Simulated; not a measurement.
System: hematite (α-Fe2O3). Method: r²SCAN (plane waves, hard PAW).

Numerical settings: plane-wave cutoff 1060 eV, 10×10×10 k mesh, Fermi–Dirac smearing 0.05 eV, spin-polarised, antiferromagnetic, with Fe moments −, +, −, + in the order of the sites listed below.

Cell (relaxed at this level):

```
Fe2O3
1.0
    4.80774    -2.50356     0.00965
    4.80774     2.50356     0.00965
    3.49575     0.00000     4.14270
Fe O
4 6
Direct
  0.35575   0.35575   0.35575
  0.14425   0.14425   0.14425
  0.64425   0.64425   0.64425
  0.85575   0.85575   0.85575
  0.55745   0.94255   0.25000
  0.25000   0.55745   0.94255
  0.94255   0.25000   0.55745
  0.44255   0.05745   0.75000
  0.75000   0.44255   0.05745
  0.05745   0.75000   0.44255
```

Q: Predict the magnetic moment (largest site, within a sphere) and band gap.

A: 
* **magnetic moment (largest site, within a sphere)**: 3.70 μB
* **band gap**: 1.52 eV (on the SCF k mesh)

Measured, for comparison: band gap 2.6 eV (temperature not stated, no zero-point or thermal correction, photoemission and inverse photoemission; as tabulated in Parkinson (2016), arXiv:1602.06774). Computed (rounded) less measured: band gap -1.08 eV.

Moments are spin moments.

Computed values are for the static lattice.

Computing time: around 100 core-minutes (rough).
